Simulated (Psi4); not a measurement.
# doublet C3H3N+ at 3 levels

Wanted: a comparison of 3 runs (UBHLYP/6-311+G**, UCAM-B3LYP/6-311+G**, UPBE0/6-311+G**) of doublet C3H3N+. 

Program for the calculation: Psi4 1.11.

**What is known from experiment.**

Vinyl cyanide (C₃H₃N), free molecule: rotational constants, level spacings and dipole moment

Q: What are the rotational constants of the ground vibrational state?
A: For the main isotopologue in the gas, rotational spectroscopy gives A = 49850.69655 ± 0.00043 MHz, B = 4971.212565 ± 0.000037 MHz and C = 4513.828516 ± 0.000039 MHz, quoted from earlier work [1]. These constants include zero-point motion, whose effect is far larger than the stated uncertainties. A calculated equilibrium geometry therefore needs a vibrational correction before the comparison means anything at this precision.

Q: How do the constants change when the molecule vibrates?
A: Coupled fits to laboratory spectra, largely broadband and taken at room temperature, show shifts in both directions [1]. In the ν₁₀ state all three constants fall, to A = 49550.03 ± 0.63, B = 4965.6692 ± 0.0098 and C = 4509.6228 ± 0.0013 MHz [1]. In the combination state ν₁₁ + ν₁₅ they rise, to 49890.72 ± 0.61, 4992.6723 ± 0.0070 and 4531.6029 ± 0.0013 MHz [1]. The largest changes are in A, which is 51864.336 ± 0.036 MHz in 2ν₁₅ but 47990.329 ± 0.047 MHz in 3ν₁₁ [1]. The ν₁₄ state lies between these two, at 50344.872 ± 0.021 MHz [1].

Q: Which vibrational energies are known from the same spectra?
A: Perturbations in the rotational spectrum fix the spacings between interacting levels very closely. The ν₁₁ + ν₁₅ level lies 2.391494 ± 0.000005 cm⁻¹ above ν₁₀, and 2ν₁₁ + ν₁₅ lies 6.44502 ± 0.00003 cm⁻¹ above ν₁₀ + ν₁₁ [1]. Above 2ν₁₅, ν₁₄ follows at 18.31812 ± 0.00002 cm⁻¹ and 3ν₁₁ at 23.16415 ± 0.00003 cm⁻¹ [1]. These are differences between anharmonic levels, not fundamental frequencies. Harmonic calculations can easily err by more than the smaller gaps, and may even reverse the order of the levels.

Q: What is the dipole moment?
A: The larger component, μₐ, is 3.815 ± 0.012 D from earlier laboratory work [2]. The smaller one, μ_b, is less settled: laboratory determinations quoted from 1985 and 2011 gave 0.894 ± 0.068 D and 0.687 ± 0.008 D [2]. Relative intensities of a-type and b-type lines from the cold interstellar cloud TMC-1 give 0.80 ± 0.03 D, with μₐ held at the laboratory value [2].

Q: Which value of μ_b suits a comparison best?
A: The astronomical study finds that the previously derived μ_b cannot reproduce its b-type intensities [2]. Its own result lies between the 1985 and 2011 values, and differs from the 2011 one by more than the combined uncertainties. Until the disagreement is resolved, a calculated μ_b is better set against the range of these three values than against the one with the smallest stated error.

Sources

[1] "Laboratory Characterization and Astrophysical Detection of Vibrationally Excited States of Vinyl Cyanide in Orion-KL" (2014, arXiv:1407.4363)
[2] "CN and CCH derivatives of ethylene and ethane: Confirmation of the detection of CH$_3$CH$_2$CCH in TMC-1" (2024, arXiv:2404.07585)

This is context; the session makes no direct comparison.

**1. The structure to begin with**

C3H3N+ has 7 atoms, charge +1, and is taken as a doublet. As SMILES of the parent species, `C=CC#N`. The coordinates come from a PBE0-D4/def2-TZVP relaxation. That shape belongs to the parent species and isn't relaxed for this state.

Bond lengths: C1–C2 1.329 Å, C2–C3 1.423 Å, C3–N4 1.152 Å, C1–H5 1.083 Å, C1–H6 1.083 Å, C2–H7 1.085 Å. Angles: C1–C2–C3 122.7°, C2–C3–N4 178.9°, C1–C2–H7 121.5°, C3–C2–H7 115.8°, C2–C1–H5 121.6°, C2–C1–H6 120.6°, H5–C1–H6 117.9°.

**2. Energy and gradient at UBHLYP/6-311+G(d,p) (run 1)**

Contents of job.inp:

```
memory 2.2 GB

molecule {
  1 2
  C
  C 1 r2
  C 2 r3 1 a3
  N 3 r4 1 a4 2 d4
  H 1 r5 2 a5 3 d5
  H 1 r6 5 a6 2 d6
  H 2 r7 1 a7 6 d7

  r2 = 1.329182
  r3 = 1.423464
  a3 = 122.7037
  r4 = 1.151856
  a4 = 153.54889
  d4 = -179.99874
  r5 = 1.083081
  a5 = 121.57348
  d5 = -0.00474
  r6 = 1.082677
  a6 = 117.85583
  d6 = -179.99975
  r7 = 1.084973
  a7 = 121.46456
  d7 = -0.00185
  symmetry c1
  no_reorient
  no_com
}

set basis 6-311+G**
set reference uks
set puream true
set e_convergence 1e-09
set d_convergence 1e-08
set scf_type pk
set dft_radial_points 99
set dft_spherical_points 590
set maxiter 100

energy_value, wavefunction = gradient("bhhlyp", return_wfn=True)
oeprop(wavefunction, "DIPOLE", "MAYER_INDICES", "LOWDIN_CHARGES")
print_variables()
```

Run with:

```sh
$ psi4 -n 1 job.inp job.out
```

job.out:

```text
[...]
  Running in c1 symmetry.
[...]
  Nuclear repulsion =   90.529370915155454
[...]
  Multiplicity = 2
[...]
  Nalpha       = 14
  Nbeta        = 13
[...]
    Number of basis functions: 106
[...]
   @UKS iter   1:  -170.30057904163644   -5.01061e-01   3.81179e-03 DIIS/ADIIS
[...]
   @UKS iter  17:  -170.38011725698809   -3.72324e-12   7.13295e-09 DIIS
[...]
   @S^2 Observed:                7.904698505E-01
[...]
  @UKS Final Energy:  -170.38011725698809
   => Energetics <=
    Nuclear Repulsion Energy =             90.5293709151554538
    One-Electron Energy =                -400.2814463029490639
    Two-Electron Energy =                 151.7498898928558901
    DFT Exchange-Correlation Energy =     -12.3779317620503360
    Empirical Dispersion Energy =           0.0000000000000000
    VV10 Nonlocal Energy =                  0.0000000000000000
    Total Energy =                       -170.3801172569880862
  UHF NO Occupations:
  HONO-2 :   12  A 1.9991103
  HONO-1 :   13  A 1.9812690
[...]
  -Total Gradient:
     Atom            X                  Y                   Z
    ------   -----------------  -----------------  -----------------
       1       -0.000000941418     0.005008074262     0.067660425370
       2        0.000004528967     0.020098951371    -0.087125364432
       3       -0.000002383270    -0.046398665271     0.032869894953
       4        0.000000350098     0.018775536302    -0.012170305243
       5        0.000000513434    -0.002456974334    -0.000416987395
       6       -0.000000876175     0.002102636451    -0.001258104945
       7       -0.000001191639     0.002870588013     0.000440343476
[...]
```

Wall time 31 s (1 thread of Intel Xeon 6975P-C (Granite Rapids), shared host); peak memory 0.99 GiB.

**3. The energy at UCAM-B3LYP/6-311+G(d,p) (run 2)**

Contents of c3h3n.py:

```python
import psi4

psi4.set_memory(2200000000)
psi4.set_num_threads(1)
psi4.core.set_output_file('c3h3n.out', False)

molecule = psi4.geometry("""
1 2
C     -0.540840     0.829550    -0.350560
C      0.371580     0.105220     0.289410
C      0.413320    -1.315880     0.218830
N      0.465120    -2.465750     0.175380
H     -1.304630     0.366690    -0.963300
H     -0.540500     1.909410    -0.272510
H      1.135950     0.570750     0.902750
symmetry c1
""")

psi4.set_options({
    'basis': '6-311+G**',
    'reference': 'uks',
    'puream': True,
    'e_convergence': 1e-09,
    'd_convergence': 1e-08,
    'scf_type': 'pk',
    'dft_radial_points': 99,
    'dft_spherical_points': 590,
    'maxiter': 100,
})

E = psi4.energy('cam-b3lyp')
print('E =', round(E, 9))
for k, v in sorted(psi4.core.scalar_variables().items()):
    print(f'{k:45s} {v:18.10f}')
```

Run with:

```sh
$ python c3h3n.py
```

c3h3n.out:

```text
[...]
  Running in c1 symmetry.
[...]
  Nuclear repulsion =   90.529370654291583
[...]
  Multiplicity = 2
[...]
  Nalpha       = 14
  Nbeta        = 13
[...]
    Number of basis functions: 106
[...]
   @UKS iter   1:  -170.29422044796937   -4.78697e-01   4.24336e-03 DIIS/ADIIS
[...]
   @UKS iter  16:  -170.38589097466189   -2.01794e-12   4.99227e-09 DIIS
[...]
   @S^2 Observed:                7.761259648E-01
[...]
  @UKS Final Energy:  -170.38589097466189
   => Energetics <=
    Nuclear Repulsion Energy =             90.5293706542915828
    One-Electron Energy =                -400.3841381801013313
    Two-Electron Energy =                 156.8313308599100822
    DFT Exchange-Correlation Energy =     -17.3624543087622456
    Empirical Dispersion Energy =           0.0000000000000000
    VV10 Nonlocal Energy =                  0.0000000000000000
    Total Energy =                       -170.3858909746618906
  UHF NO Occupations:
  HONO-2 :   12  A 1.9995733
  HONO-1 :   13  A 1.9878460
[...]
 Multipole Moments:
 ------------------------------------------------------------------------------------
     Multipole            Electronic (a.u.)      Nuclear  (a.u.)        Total (a.u.)
 ------------------------------------------------------------------------------------
 L = 1.  Multiply by 2.5417464519 to convert [e a0] to [Debye]
 Dipole X            :          0.7316089           -1.1285732           -0.3969643
 Dipole Y            :         -2.4708896            4.5956901            2.1248005
 Dipole Z            :          0.3771260           -0.5253293           -0.1482033
 Magnitude           :                                                    2.1666384
[...]
```

The script printed:

```text
E = -170.385890975
CURRENT ENERGY                                   -170.3858909747
CURRENT REFERENCE ENERGY                         -170.3858909747
DD SOLVATION ENERGY                                 0.0000000000
DFT FUNCTIONAL TOTAL ENERGY                      -170.3858909747
DFT TOTAL ENERGY                                 -170.3858909747
DFT VV10 ENERGY                                     0.0000000000
DFT XC ENERGY                                     -17.3624543088
GRID ELECTRONS ALPHA                               13.9999999961
GRID ELECTRONS BETA                                13.0000000040
GRID ELECTRONS TOTAL                               27.0000000001
NUCLEAR REPULSION ENERGY                           90.5293706543
ONE-ELECTRON ENERGY                              -400.3841381801
PCM POLARIZATION ENERGY                             0.0000000000
PE ENERGY                                           0.0000000000
SCF ITERATION ENERGY                             -170.3858909747
SCF ITERATIONS                                     16.0000000000
SCF TOTAL ENERGY                                 -170.3858909747
TWO-ELECTRON ENERGY                               156.8313308599
XC GRID RADIAL POINTS                              99.0000000000
XC GRID SPHERICAL POINTS                          590.0000000000
XC GRID TOTAL POINTS                           393581.0000000000
```

Run time: 31 s. Hardware: 1 thread of Intel Xeon 6975P-C (Granite Rapids), shared host; peak memory 1.1 GiB.

**4. The energy at UPBE0/6-311+G(d,p) (run 3)**

Contents of calc.dat:

```
memory 2200 MB

molecule mol {
  1 2
  C     -0.540840     0.829550    -0.350560
  C      0.371580     0.105220     0.289410
  C      0.413320    -1.315880     0.218830
  N      0.465120    -2.465750     0.175380
  H     -1.304630     0.366690    -0.963300
  H     -0.540500     1.909410    -0.272510
  H      1.135950     0.570750     0.902750
  units angstrom
  symmetry c1
  no_reorient
  no_com
}

set basis 6-311+G**
set reference uks
set puream true
set e_convergence 1e-09
set d_convergence 1e-08
set scf_type pk
set dft_radial_points 99
set dft_spherical_points 590
set maxiter 100

e, wfn = energy("pbe0", return_wfn=True)
oeprop(wfn, "MULLIKEN_CHARGES", "WIBERG_LOWDIN_INDICES", "DIPOLE", title="PBE0")
```

Run with:

```sh
$ psi4 -i calc.dat -o calc.out -n 1
```

calc.out:

```text
[...]
  Running in c1 symmetry.
[...]
  Nuclear repulsion =   90.529370654291583
[...]
  Multiplicity = 2
[...]
  Nalpha       = 14
  Nbeta        = 13
[...]
    Number of basis functions: 106
[...]
   @UKS iter   1:  -170.16018676556811   -3.40683e-01   4.56138e-03 DIIS/ADIIS
[...]
   @UKS iter  16:  -170.26944832424752   -2.04636e-12   2.58255e-09 DIIS
[...]
   @S^2 Observed:                7.698583659E-01
[...]
  @UKS Final Energy:  -170.26944832424752
   => Energetics <=
    Nuclear Repulsion Energy =             90.5293706542915828
    One-Electron Energy =                -400.3751120623818451
    Two-Electron Energy =                 157.5613608607706340
    DFT Exchange-Correlation Energy =     -17.9850677769279024
    Empirical Dispersion Energy =           0.0000000000000000
    VV10 Nonlocal Energy =                  0.0000000000000000
    Total Energy =                       -170.2694483242475201
  UHF NO Occupations:
  HONO-2 :   12  A 1.9995808
  HONO-1 :   13  A 1.9911235
[...]
 Multipole Moments:
 ------------------------------------------------------------------------------------
     Multipole            Electronic (a.u.)      Nuclear  (a.u.)        Total (a.u.)
 ------------------------------------------------------------------------------------
 L = 1.  Multiply by 2.5417464519 to convert [e a0] to [Debye]
 Dipole X            :         -7.6531161            7.5797293           -0.0733868
 Dipole Y            :         32.3417892          -31.5585397            0.7832495
 Dipole Z            :         -3.4776828            3.4783811            0.0006983
 Magnitude           :                                                    0.7866803
[...]
```

It took 32 s on 1 thread of Intel Xeon 6975P-C (Granite Rapids), shared host; peak memory 1 GiB.

**5. The series**

| run | level | task | energy (Eh) | HOMO energy (eV) | LUMO energy (eV) | ⟨S²⟩ | wall time |
| --- | --- | --- | --- | --- | --- | --- | --- |
| 1 | UBHLYP/6-311+G** | gradient | -170.380117 | -17.63 | -11.87 | 0.790 | 31 s |
| 2 | UCAM-B3LYP/6-311+G** | energy | -170.385891 | -17.85 | -11.99 | 0.776 | 31 s |
| 3 | UPBE0/6-311+G** | energy | -170.269448 | -16.57 | -13.08 | 0.770 | 32 s |

**6. What came out**

| quantity | value |
| --- | --- |
| run 3: total energy | -170.26945 Eh |
| run 3: HOMO energy (highest over α and β) | -16.57 eV |
| run 3: LUMO energy (lowest over α and β) | -13.08 eV |
| run 3: ⟨S²⟩ | 0.770 |

In words: Totals of different functionals can't be ranked against each other. All runs together took 93 s, the longest 32 s.
